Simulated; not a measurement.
## Formation enthalpy from the binary oxides (BaO + TiO2 → BaTiO3; rocksalt BaO, anatase TiO2, tetragonal P4mm BaTiO3), by level of theory

Reference value: -0.333 eV/atom (measured, 298 K, difference of tabulated 298 K formation enthalpies; as tabulated in Wang et al. (2021), doi:10.1038/s41598-021-94550-5; Friedrich et al. (2018), arXiv:1811.08952).

Problem. What do PBE, PBE-D3(BJ), PBE-D4 give, and how far is each from the reference?

Solution. 
| level (code) | value (eV/atom) | difference (eV/atom) |
|---|---|---|
| PBE | -0.265 | +0.068 |
| PBE-D3(BJ) | -0.300 | +0.033 |
| PBE-D4 | -0.287 | +0.046 |

Of the ranked levels PBE-D3(BJ) (+0.033 eV/atom) comes nearest. Farthest off among them: PBE (+0.068 eV/atom). Within 0.1 eV/atom: PBE, PBE-D3(BJ), PBE-D4.

The reference isn't brought to a static lattice, while the calculations are for one, so the differences are not the levels' errors alone.  PBE, PBE-D3(BJ), PBE-D4: the relaxation could not lower the start's symmetry, so the cell can be a saddle point above a distorted one. Each level is taken at its own relaxed cell. The program's density-functional and Hartree–Fock values are scalar-relativistic unless marked +SOC, with PAW data made under PBE.

Differences are worked out from the printed values.

The program is an electronic-structure code.
